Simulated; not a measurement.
With DFT-PBE with PAW potentials, Fe in the bcc (W type) structure (Im-3m) relaxes to a = 2.832 Å.

Electronic character: metallic (no gap). The magnetic state found is ferromagnetic.

An equation-of-state fit gives a bulk modulus of 1920 kbar. The relaxed-ion elastic constants in GPa are C11 = 278, C12 = 150, C44 = 111. The elastic constants imply a Debye temperature near 489 K.

Measured, for comparison: a (Å) 2.853 [static lattice; 0 K; as given in Daniel Mejia-Rodriguez, S. B. Trickey, Physical review. B. (2018), arXiv:1807.09216] against 2.832; B₀ (GPa) 174 [static lattice; 0 K; as given in H. Levämäki, M. P. J. Punkkinen, K. Kokko et al., Physical Review B (2014), arXiv:1402.3671] against 192; C11 (GPa) 243 [0 K or low temperature; 4 K; as given in Xianwei Sha, R. E. Cohen, Physical Review B (2006), arXiv:cond-mat/0612308] against 278. The calculation is for a static lattice.

The cell was relaxed with PBE under the symmetry of its start. The final state is ferromagnetic, chosen from 3 collinear starts compared on coarse meshes (ties went to the first, and starts can fall back to one state), not a proven ground state. Textbook magnetic order: ferromagnetic. As this level gives no gap, shear constants depend on the k-mesh and smearing (Fermi–Dirac, 0.1 eV here).

Potentials: the later of the program's two PAW sets.
